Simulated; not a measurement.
Problem. Si2Mo (MoSi2 or CaC2 type, space group No. 139) is relaxed with PBE (plane waves, PAW). What lattice parameters of the conventional cell result?

Solution. a = 3.217 Å, c = 7.873 Å.

Problem. Give the free coordinates with the occupied sites.

Solution. In one choice of origin and axes:

| atom | site | symmetry | x | y | z |
|---|---|---|---|---|---|
| Si | 4e | 4mm | 0.0000 | 0.0000 | 0.3351 |
| Mo | 2a | 4/mmm | 0.0000 | 0.0000 | 0.0000 |

Problem. Is it a metal or does it have a gap at this level?

Solution. No gap at this level.

Measured, for comparison: a (Å) 3.205 [temperature not stated; as given in Orest Pavlosiuk, Przemysław Wojciech Swatek, Jian-Ping Wang et al., Physical review. B. (2022), arXiv:2202.05362] against 3.217; c (Å) 7.845 [temperature not stated; as given in Orest Pavlosiuk, Przemysław Wojciech Swatek, Jian-Ping Wang et al., Physical review. B. (2022), arXiv:2202.05362] against 7.873. The calculation is for a static lattice.

Space group I4/mmm (MoSi2 or CaC2 type). The cell was relaxed with PBE under the symmetry of its start. The run is not spin-polarised. Scalar-relativistic: spin–orbit coupling is off unless named, which matters more the heavier the elements.

Potentials: the later of the program's two PAW sets.
